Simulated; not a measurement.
# AlB− (quartet): from Hartree-Fock to the top rungs at distance B1–Al2 = 2.278 Å, aug-cc-pVDZ, part 2 of 2

Gaussian basis; aug-cc-pVDZ, core rule «outside noble gas», up to 6 orbitals frozen. Earlier steps stand in the parts before.

## 8. CCSDT(Q) on UHF

in.yaml

```yaml
crystal:
  periodic: [false, false, false]
  atoms:
    - {symbol: B, position_ang: [0.000000, 0.000000, 0.000000]}
    - {symbol: Al, position_ang: [0.000000, 0.000000, 2.278000]}
basis:
  gaussian: {orbitals: aug-cc-pVDZ}
total_charge: -1
magnetization: {spin_polarized: true, initial_magnetization: 3}
correlation: {method: ccsdt_q, electrons: outside_noble_gas}
```

The run is started by

```console
> dft run in.yaml --threads 1 --pin off --events-out ev --progress --plain --max-ram 2393MiB
```

The log of the run, cut to the lines that bear on the results:

```text
Functional definition: HF
  name "HF"
  cite "Fock, Z. Phys. 61, 126 (1930) doi:10.1007/BF01340294"
  parent pbe
[...]
837 factors; integrals over basis functions are off by at most 2.0e-7 eV
[...]
mean field -7251.21517021 eV, -266.4772424550 hartree, gradient 3.3e-6 eV, S^2 3.759760; 16 other end points of the search recorded, 0 dependent functions left out
determinant -7251.21517021 eV, -266.4772424550 hartree, with singles and doubles -7255.09470294 eV, -266.6198126532 hartree
determinant -7250.02571998 eV, -266.4335309654 hartree, with singles and doubles -7253.45711540 eV, -266.5596324211 hartree
determinant -7249.71286399 eV, -266.4220337198 hartree, with singles and doubles -7253.21670195 eV, -266.5507973898 hartree
determinant -7249.56590475 eV, -266.4166330674 hartree, with singles and doubles -7252.94615158 eV, -266.5408548470 hartree
determinant -7249.35726808 eV, -266.4089658110 hartree, with singles and doubles -7253.02697483 eV, -266.5438250467 hartree
determinant -7249.17153143 eV, -266.4021401151 hartree, with singles and doubles -7252.58310711 eV, -266.5275132087 hartree
determinant -7248.59738896 eV, -266.3810407686 hartree, with singles and doubles -7252.12209396 eV, -266.5105712882 hartree
determinant -7248.55832806 eV, -266.3796053069 hartree, with singles and doubles -7252.54676425 eV, -266.5261776333 hartree
6 core orbitals not correlated: weight in the atoms' cores, before any rotation towards them, 1.000 or more for the frozen orbitals, at most 0.000 for the correlated occupied ones
reference -7251.21517021 eV, -266.4772424550 hartree; 5, 2 occupied and 39, 42 virtual orbitals, 837 factors
second order -3.05097964 eV of doubles, -0.00000000 eV of singles
cycle   1  -3.57412376 eV  change   -5.2e-1 eV  update   1.1e-1
[...]
cycle  21  -4.19452349 eV  change   -3.7e-7 eV  update   4.5e-7
perturbative correction -0.02493995 eV, -0.0009165262 hartree
Total energy: -7255.43463365 eV, -266.6323048764 hartree
```

Wall time 27 s (1 thread of Arm Neoverse V1, shared host); peak memory 0.3 GiB.

From the report: ⟨S²⟩ of the determinant 3.760 (pure quartet: 3.75); correlation -4.2195 eV; T1 0.057; largest double amplitude 0.09.

## 9. CASSCF and MRCISD+Q, 5 electrons in 5 orbitals

in.yaml

```yaml
crystal:
  periodic: [false, false, false]
  atoms:
    - {symbol: B, position_ang: [0.000000, 0.000000, 0.000000]}
    - {symbol: Al, position_ang: [0.000000, 0.000000, 2.278000]}
basis:
  gaussian: {orbitals: aug-cc-pVDZ}
total_charge: -1
magnetization: {spin_polarized: false, initial_magnetization: 3}
correlation: {method: fic_mrcisd_q, electrons: outside_noble_gas, active_space: {window: {electrons: 5, orbitals: 5}}}
```

Same command.

The log of the run, cut to the lines that bear on the results:

```text
Functional definition: HF
  name "HF"
  cite "Fock, Z. Phys. 61, 126 (1930) doi:10.1007/BF01340294"
  parent pbe
[...]
503 factors; integrals over basis functions are off by at most 4.8e-4 eV
[...]
mean field -7251.17171072 eV, -266.4756453481 hartree, gradient 1.8e-6 eV, S^2 3.750000; 14 other end points of the search recorded, 0 dependent functions left out
reference -7251.17171072 eV, -266.4756453481 hartree; 11, 8 occupied and 39, 42 virtual orbitals, 503 factors
state -7251.56434610 eV, -266.4900744323 hartree
contracted CI cycle   1: correlation 0.00000000 eV, 0.0000000000 hartree, residual 1.04e1 eV
contracted CI cycle   2: correlation -3.12118742 eV, -0.1147015220 hartree, residual 2.06e0 eV
contracted CI cycle   3: correlation -3.27427376 eV, -0.1203273415 hartree, residual 7.07e-1 eV
contracted CI cycle   4: correlation -3.29216337 eV, -0.1209847723 hartree, residual 2.48e-1 eV
contracted CI cycle   5: correlation -3.29426795 eV, -0.1210621144 hartree, residual 8.86e-2 eV
contracted CI cycle   6: correlation -3.29456073 eV, -0.1210728737 hartree, residual 3.20e-2 eV
contracted CI cycle   7: correlation -3.29460109 eV, -0.1210743568 hartree, residual 1.16e-2 eV
contracted CI cycle   8: correlation -3.29460638 eV, -0.1210745512 hartree, residual 4.08e-3 eV
contracted CI cycle   9: correlation -3.29460701 eV, -0.1210745744 hartree, residual 1.48e-3 eV
contracted CI cycle  10: correlation -3.29460709 eV, -0.1210745773 hartree, residual 5.66e-4 eV
state -7251.56434610 eV, -266.4900744323 hartree; corrected -7255.28373316 eV, -266.6267593857 hartree
Total energy: -7255.28373316 eV, -266.6267593857 hartree
```

Wall time 4.5 s (1 thread of Arm Neoverse V1, shared host).

From the report: 8 determinants; active occupations 1.93, 1.01, 1.00, 0.99, 0.07.

## 10. CASSCF and NEVPT2, 5 electrons in 5 orbitals

Changes to in.yaml since step 9:

```diff
@@ -9,2 +9,2 @@
 magnetization: {spin_polarized: false, initial_magnetization: 3}
-correlation: {method: fic_mrcisd_q, electrons: outside_noble_gas, active_space: {window: {electrons: 5, orbitals: 5}}}
+correlation: {method: sc_nevpt2, electrons: outside_noble_gas, active_space: {window: {electrons: 5, orbitals: 5}}}
```

The command is unchanged.

The log of the run, cut to the lines that bear on the results:

```text
Functional definition: HF
  name "HF"
  cite "Fock, Z. Phys. 61, 126 (1930) doi:10.1007/BF01340294"
  parent pbe
[...]
503 factors; integrals over basis functions are off by at most 4.8e-4 eV
[...]
mean field -7251.17171072 eV, -266.4756453481 hartree, gradient 1.8e-6 eV, S^2 3.750000; 14 other end points of the search recorded, 0 dependent functions left out
reference -7251.17171072 eV, -266.4756453481 hartree; 11, 8 occupied and 39, 42 virtual orbitals, 503 factors
state -7251.56434610 eV, -266.4900744323 hartree
state -7251.56434610 eV, -266.4900744323 hartree; corrected -7254.24043769 eV, -266.5884189842 hartree
Total energy: -7254.24043769 eV, -266.5884189842 hartree
```

It took 3.8 s on 1 thread of Arm Neoverse V1, shared host.

From the report: 8 determinants; active occupations 1.93, 1.01, 1.00, 0.99, 0.07.

## 11. CASSCF and MRCISD+Q, 7 electrons in 8 orbitals

in.yaml

```yaml
crystal:
  periodic: [false, false, false]
  atoms:
    - {symbol: B, position_ang: [0.000000, 0.000000, 0.000000]}
    - {symbol: Al, position_ang: [0.000000, 0.000000, 2.278000]}
basis:
  gaussian: {orbitals: aug-cc-pVDZ}
total_charge: -1
magnetization: {spin_polarized: false, initial_magnetization: 3}
correlation: {method: fic_mrcisd_q, electrons: outside_noble_gas, active_space: {window: {electrons: 7, orbitals: 8}, shells: [{species: Al, l: s, shell: 3}, {species: Al, l: p, shell: 3}, {species: B, l: s, shell: 2}, {species: B, l: p, shell: 2}]}}
```

Launched as before.

The log of the run, cut to the lines that bear on the results:

```text
Functional definition: HF
  name "HF"
  cite "Fock, Z. Phys. 61, 126 (1930) doi:10.1007/BF01340294"
  parent pbe
[...]
837 factors; integrals over basis functions are off by at most 2.0e-7 eV
[...]
mean field -7251.17171731 eV, -266.4756455904 hartree, gradient 1.8e-6 eV, S^2 3.750000; 16 other end points of the search recorded, 0 dependent functions left out
reference -7251.17171731 eV, -266.4756455904 hartree; 11, 8 occupied and 39, 42 virtual orbitals, 837 factors
state -7252.74347051 eV, -266.5334064551 hartree
contracted CI cycle   1: correlation 0.00000000 eV, 0.0000000000 hartree, residual 9.04e0 eV
contracted CI cycle   2: correlation -2.34254859 eV, -0.0860870727 hartree, residual 2.10e0 eV
contracted CI cycle   3: correlation -2.45653756 eV, -0.0902760902 hartree, residual 5.10e-1 eV
contracted CI cycle   4: correlation -2.46359984 eV, -0.0905356242 hartree, residual 1.45e-1 eV
contracted CI cycle   5: correlation -2.46421971 eV, -0.0905584039 hartree, residual 4.81e-2 eV
contracted CI cycle   6: correlation -2.46429396 eV, -0.0905611326 hartree, residual 1.74e-2 eV
contracted CI cycle   7: correlation -2.46430290 eV, -0.0905614611 hartree, residual 6.12e-3 eV
contracted CI cycle   8: correlation -2.46430395 eV, -0.0905614998 hartree, residual 2.03e-3 eV
contracted CI cycle   9: correlation -2.46430407 eV, -0.0905615043 hartree, residual 6.87e-4 eV
state -7252.74347051 eV, -266.5334064551 hartree; corrected -7255.43552554 eV, -266.6323376528 hartree
Total energy: -7255.43552554 eV, -266.6323376528 hartree
Checks for a lower state left out: starts, orbital_swaps
```

Run time: 5 s. Hardware: 1 thread of Arm Neoverse V1, shared host.

From the report: 400 determinants; active occupations 1.96, 1.91, 1.02, 0.97, 0.97, 0.07, 0.07, 0.04.

## 12. CASSCF and NEVPT2, 7 electrons in 8 orbitals

in.yaml

```yaml
crystal:
  periodic: [false, false, false]
  atoms:
    - {symbol: B, position_ang: [0.000000, 0.000000, 0.000000]}
    - {symbol: Al, position_ang: [0.000000, 0.000000, 2.278000]}
basis:
  gaussian: {orbitals: aug-cc-pVDZ}
total_charge: -1
magnetization: {spin_polarized: false, initial_magnetization: 3}
correlation: {method: sc_nevpt2, electrons: outside_noble_gas, active_space: {window: {electrons: 7, orbitals: 8}, shells: [{species: Al, l: s, shell: 3}, {species: Al, l: p, shell: 3}, {species: B, l: s, shell: 2}, {species: B, l: p, shell: 2}]}}
```

The command is unchanged.

The log of the run, cut to the lines that bear on the results:

```text
Functional definition: HF
  name "HF"
  cite "Fock, Z. Phys. 61, 126 (1930) doi:10.1007/BF01340294"
  parent pbe
[...]
837 factors; integrals over basis functions are off by at most 2.0e-7 eV
[...]
mean field -7251.17171731 eV, -266.4756455904 hartree, gradient 1.8e-6 eV, S^2 3.750000; 16 other end points of the search recorded, 0 dependent functions left out
reference -7251.17171731 eV, -266.4756455904 hartree; 11, 8 occupied and 39, 42 virtual orbitals, 837 factors
state -7252.74347051 eV, -266.5334064551 hartree
state -7252.74347051 eV, -266.5334064551 hartree; corrected -7254.70978277 eV, -266.6056670977 hartree
Total energy: -7254.70978277 eV, -266.6056670977 hartree
Checks for a lower state left out: starts, orbital_swaps
```

It took 3.9 s on 1 thread of Arm Neoverse V1, shared host.

From the report: 400 determinants; active occupations 1.96, 1.91, 1.02, 0.97, 0.97, 0.07, 0.07, 0.04.

## 13. Natural occupations

Natural occupations of the CASSCF valence state about the gap (report; correlated orbitals 1 to 8): 1.965, 1.905, 1.017, 0.972, 0.972, 0.067, 0.067, 0.036. The count of effectively unpaired electrons, Σ n²(2 − n)², is 3.07; a single determinant of this spin has 3.

## 14. Misses and costs

No level here is safe as a reference; RCCSDT(Q) serves as a yardstick only. Rows without a time come out of other runs: HF, MP2 and CCSD of CCSD(T), CCSDT of CCSDT(Q), CASSCF and MRCISD of the multireference runs.

Differences are taken before rounding.

```csv
method,energy from the lowest RHF (kJ/mol),from RCCSDT(Q) (kJ/mol),time
RHF,0.0,+411.1,
UHF,-4.2,+406.9,
RMP2,-299.9,+111.2,
UMP2,-298.6,+112.6,
CISD,-358.9,+52.2,7 s
RCCSD,-378.5,+32.6,
UCCSD,-378.8,+32.4,
RCCSD(T),-402.8,+8.3,10 s
UCCSD(T),-402.8,+8.3,6.5 s
BCCD(T),-403.1,+8.0,12 s
RCCSDT,-408.9,+2.3,
UCCSDT,-408.9,+2.2,
RCCSDT(Q),-411.1,0,36 s
UCCSDT(Q),-411.3,-0.2,27 s
CASSCF pair,-37.9,+373.2,
NEVPT2 pair,-296.1,+115.0,3.8 s
MRCISD pair,-355.8,+55.4,
MRCISD+Q pair,-396.7,+14.4,4.5 s
CASSCF valence,-151.7,+259.5,
NEVPT2 valence,-341.4,+69.8,3.9 s
MRCISD valence,-389.4,+21.7,
MRCISD+Q valence,-411.4,-0.3,5 s
```

Among the levels timed on like hardware and quicker than the yardstick, those that no quicker one beats, quickest first: NEVPT2 pair (3.8 s, +115.0 kJ/mol); NEVPT2 valence (3.9 s, +69.8 kJ/mol); MRCISD+Q pair (4.5 s, +14.4 kJ/mol); MRCISD+Q valence (5 s, -0.3 kJ/mol); UCCSDT(Q) (27 s, -0.2 kJ/mol).

## 15. Summary of results

What follows sums up all 2 parts.

| quantity | value |
| --- | --- |
| RCCSDT(Q) below the RHF energy | -4.2611 eV |
| RMP2 from RCCSDT(Q) | +111.2 kJ/mol |
| UMP2 from RCCSDT(Q) | +112.6 kJ/mol |
| RCCSD from RCCSDT(Q) | +32.6 kJ/mol |
| RCCSD(T) from RCCSDT(Q) | +8.3 kJ/mol |
| UCCSD(T) from RCCSDT(Q) | +8.3 kJ/mol |
| UCCSDT(Q) from RCCSDT(Q) | -0.2 kJ/mol |
| NEVPT2 pair from RCCSDT(Q) | +115.0 kJ/mol |
| MRCISD+Q pair from RCCSDT(Q) | +14.4 kJ/mol |
| NEVPT2 valence from RCCSDT(Q) | +69.8 kJ/mol |
| T1 diagnostic | 0.053 |
| effectively unpaired electrons | 3.07 |

In words: RCCSD(T) lands +8.3 kJ/mol from the yardstick (2.0 % of the correlation energy). The occupations are near whole numbers, but T1 = 0.053 shows that the orbitals relax strongly. Warnings: large T1 diagnostic.
